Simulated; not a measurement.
Unnamed-code input:

Unnamed-code input:
```yaml
crystal:
  lattice:
    - [4.1369850189, 0.0, 0.0]
    - [0.0, 4.1369850189, 0.0]
    - [0.0, 0.0, 4.1369850189]
  atoms:
    - { symbol: Ca, position: [0.0, 0.0, 0.0] }
    - { symbol: B, position: [0.2019514095, 0.5, 0.5] }
    - { symbol: B, position: [0.7980485905, 0.5, 0.5] }
    - { symbol: B, position: [0.5, 0.2019514095, 0.5] }
    - { symbol: B, position: [0.5, 0.7980485905, 0.5] }
    - { symbol: B, position: [0.5, 0.5, 0.2019514095] }
    - { symbol: B, position: [0.5, 0.5, 0.7980485905] }
kpoints:
  mp_grid: { grid: [10, 10, 10] }
  band_path:
    path:
      - [[0.0, 0.0, 0.0], [0.0, 0.5, 0.0], [0.5, 0.5, 0.0], [0.0, 0.0, 0.0], [0.5, 0.5, 0.5], [0.0, 0.5, 0.0]]  # Γ-X-M-Γ-R-X
      - [[0.5, 0.5, 0.5], [0.5, 0.5, 0.0]]  # R-M
    npoints: 18
hamiltonian:
  xc: r2scan
  pseudopotentials: { kind: paw }
scf:
  n_extra_bands: 14
  convergence: { dr2_threshold: 0.0000000001 }
  occupations: { method: gaussian, width: 0.05 }
checkpoint: { write: metal.run }
output:
  forces: true
  stress: true
  eigenvalues: true
  cutoff_correction: 700 eV
  dos:
    e_range: [-15.0, 12.0]
    de: 0.05
    nscf_kmesh: { grid: [15, 15, 15] }
    projected: { site_lists: { cell: [B, Ca] } }
```

Output (shortened):

```
Pseudopotentials: kind: paw
Pseudopotential: Ca, paw, valence charge 10
Pseudopotential: B, paw, valence charge 3
Functional definition: r2SCAN
Crystal: 7 atoms, lattice volume = 70.803 Å³
Basis set: ecut = 500 eV, 1791 PW (Γ), exchange–correlation on 128×128×128 points (64 copies of the dense FFT grid, shifted against one another)
Bands: 28, of which v1, the nominal top of the filled ones, is band 14 counted from 1 (13 counted from 0)
Symmetry: 48 space group operations
Space group: Pm-3m (ITA 221), of the structure as read, at distance tolerance 4.1e-5 Å
k-points: 56 of 1000
PAW frozen core: Ca, regenerated for the run's functional
PAW frozen core: B, regenerated for the run's functional
Initial wavefunctions: pseudopotential atomic-orbital guess
Eigensolver: davidson
Functional: x = r2scan, c = r2scan; τ floored in thin density (d = 2e-4 eV/Å³)
SCF iter   1: F=—  HF=-2764.227168 eV  |F-HF|=—  |Δ(HF+E_count)|=         —  Δρ=5.45e-3  dr2=1.58e-2  dr2_τ=9.09e-1  ethr=1.77e-3  ⟨swp⟩=6.6  Hψ=8931  notcnv=0  defer=104
all-band conjugate gradients solve this SCF's bands
preconditioner: auto → Kerker (q_TF=auto, 2.337 Å⁻¹)
SCF iter   2: F=—  HF=-2764.337470 eV  |F-HF|=—  |Δ(HF+E_count)|=   1.10e-1  Δρ=3.91e-3  dr2=7.17e-3  dr2_τ=9.07e-5  ethr=5.64e-5  ⟨swp⟩=2.0  Hψ=3006  notcnv=0  defer=354
SCF iter   3: F=—  HF=-2764.336837 eV  |F-HF|=—  |Δ(HF+E_count)|=   6.33e-4  Δρ=5.44e-4  dr2=3.93e-4  dr2_τ=9.28e-5  ethr=2.56e-5  ⟨swp⟩=2.0  Hψ=2368  notcnv=0  defer=354
SCF iter   4: F=—  HF=-2764.336818 eV  |F-HF|=—  |Δ(HF+E_count)|=   1.87e-5  Δρ=3.16e-4  dr2=1.03e-4  dr2_τ=3.75e-6  ethr=1.40e-6  ⟨swp⟩=2.1  Hψ=1693  notcnv=0  defer=354
SCF iter   5: F=—  HF=-2764.336815 eV  |F-HF|=—  |Δ(HF+E_count)|=   3.61e-6  Δρ=4.80e-5  dr2=1.43e-6  dr2_τ=1.92e-7  ethr=3.68e-7  ⟨swp⟩=2.4  Hψ=1981  notcnv=0  defer=354
SCF iter   6: F=—  HF=-2764.336816 eV  |F-HF|=—  |Δ(HF+E_count)|=   1.58e-6  Δρ=1.01e-5  dr2=6.93e-8  dr2_τ=3.76e-9  ethr=5.12e-9  ⟨swp⟩=2.0  Hψ=1922  notcnv=0  defer=354
SCF iter   7: F=—  HF=-2764.336816 eV  |F-HF|=—  |Δ(HF+E_count)|=   1.30e-8  Δρ=1.99e-6  dr2=3.46e-9  dr2_τ=2.15e-10  ethr=2.48e-10  ⟨swp⟩=2.7  Hψ=1875  notcnv=0  defer=354
SCF iter   8: F=—  HF=-2764.336816 eV  |F-HF|=—  |Δ(HF+E_count)|=   1.36e-9  Δρ=5.78e-7  dr2=2.17e-10  dr2_τ=6.06e-12  ethr=1.24e-11  ⟨swp⟩=2.7  Hψ=1730  notcnv=0  defer=354
SCF iter   9: F=-2764.336816 eV  HF=-2764.336816 eV  |F-HF|=4.55e-13  |Δ(HF+E_count)|=  3.59e-11  Δρ=1.01e-7  dr2=4.46e-12  dr2_τ=2.29e-13  ethr=1.00e-12  ⟨swp⟩=10.1  Hψ=8254  notcnv=0
SCF 1 converged in 9 iterations: F = -2764.336816 eV  dr2 = 4.46e-12
NSCF: frozen V_eff on 110 k-points
NSCF: frozen V_eff on 120 k-points
SCF converged after 9 iterations
Free energy (F): -2764.336816 eV
Harris-Foulkes:  -2764.336816 eV  (|F-HF|=4.55e-13)
Internal energy: -2764.336606 eV  (E = F + TS)
E sigma→0 (E₀):  -2764.336711 eV
Entropy (-TS):   -0.000210 eV (-0.030 meV/atom)
Estimated correction to a cutoff of 700 eV: -0.003113 eV
Fermi energy:    8.486301 eV
--- Per-component energies (eV) ---
  E_band       = -106.634732
  E_kinetic    = 577.330259
  E_local      = -857.119876  (includes V_loc(G=0)·N_el)
  E_nonlocal   = 130.355486
  E_hartree    = 271.177246
  E_xc         = -327.751454
  E_vxc        = -445.242934  (∫ρ·V_xc dr)
  E_paw        = -1344.254191  (= ΣΔE_a)
  E_vpaw       = -78.076005  (= ΣTr[D̂ρ^β])
  E_aug_tail   = -0.000013  (compensation charges beyond the density's cutoff)
  E_vtau       = 23.763867  (kinetic-family band-sum trace: ∫τ·v_τ [+ j·A + Jᵃ·Aᵃ] dr)
  E_ewald      = -1213.742745
  E_core_change = -0.331318  (= ΣΔE_core)
  E_smearing   = -0.000210  (= −TS)
  E_closure    =  0.000000  (closes the sum)
  Σ components = -2764.336816   (vs F -2764.336816, Δ=0.00e0)
  [band-id]    e_kinetic+e_local+e_nonlocal+2·e_hartree+e_vxc+e_vpaw+e_augmentation_tail+e_vtau = -106.634725   (vs E_band -106.634732, Δ=6.76e-6)
--- Forces (eV/Å), atoms counted from 1 ---
  atom   1  Ca     0.00000000     0.00000000     0.00000000
  atom   2  B      0.00462037     0.00000000     0.00000000
  atom   3  B     -0.00462037     0.00000000     0.00000000
  atom   4  B      0.00000000     0.00462037     0.00000000
  atom   5  B      0.00000000    -0.00462037     0.00000000
  atom   6  B      0.00000000     0.00000000     0.00462037
  atom   7  B      0.00000000     0.00000000    -0.00462037
  max |Σ_I F_I| component: 9.54e-18 eV/Å
--- Stress (GPa, compression-positive) ---
       -0.001688       0.000000       0.000000
        0.000000      -0.001688       0.000000
        0.000000       0.000000      -0.001688
  P = ⅓ Tr σ = -0.0017 GPa (-0.017 kbar)
  The stress holds the Pulay correction. Without it, at fixed plane waves, as pw.x and ABINIT print it: P = -0.0182 GPa
  The stress includes an estimate of the error left by incomplete SCF convergence (largest component  0.0000 GPa …
--- Band table (eV; the first three rows and the last of 56) ---
  k-point 0: bands = ["-34.5349", "-14.6376", "-14.6376", "-14.6376", "-7.0247", "1.1278", "1.3543", "1.3543", "1.3543", "2.6902", "2.6902", "8.0974", "8.0974", "8.0974", "11.4177", "11.4177", "11.4177", "12.0987", "12.0987", "13.5590", "13.5590", "13.5590", "14.9807", "16.0771", "16.0771", "16.0771", "20.4662", "20.4662"]
  k-point 1: bands = ["-34.5347", "-14.6434", "-14.6369", "-14.6369", "-6.9893", "0.4572", "1.3894", "1.3894", "1.5812", "2.7227", "3.2528", "7.7786", "7.7786", "8.1307", "10.6819", "11.7624", "11.7624", "12.1720", "12.8624", "13.4239", "13.4239", "13.4641", "14.5334", "16.4483", "16.4483", "16.5358", "20.0973", "20.5793"]
  k-point 2: bands = ["-34.5341", "-14.6584", "-14.6351", "-14.6351", "-6.8922", "-0.3790", "1.4867", "1.4867", "1.6919", "2.8115", "4.3102", "7.1274", "7.1274", "8.2219", "9.7954", "12.2215", "12.2215", "12.3691", "13.2174", "13.4949", "13.4949", "13.8113", "13.9150", "17.1140", "17.3363", "17.3363", "19.0649", "20.9355"]
  k-point 55: bands = ["-34.5282", "-14.6732", "-14.6732", "-14.6732", "-6.0446", "-0.7260", "-0.7260", "-0.7260", "3.7949", "3.7949", "3.7949", "7.2895", "7.2895", "7.2895", "13.2192", "13.4983", "13.4983", "13.6382", "13.6382", "13.6382", "14.2711", "16.9036", "16.9036", "16.9036", "17.6953", "17.6953", "17.6953", "18.7658"]
  band table: 28 of 28 bands, residual norms ≤ 1.0e-3 eV
```

Cost: around 30 core-seconds (rough) on shared cores.

The cell was relaxed with r²SCAN under the symmetry of its start. The measured gap is 1.00 eV (temperature not stated; as given in Zhigang Wu, D. J. Singh, R. E. Cohen, Physical Review B (2004), arXiv:cond-mat/0401246), which this level misses.

Potentials: the later of the program's two PAW sets.

The unnamed code is a plane-wave DFT program.
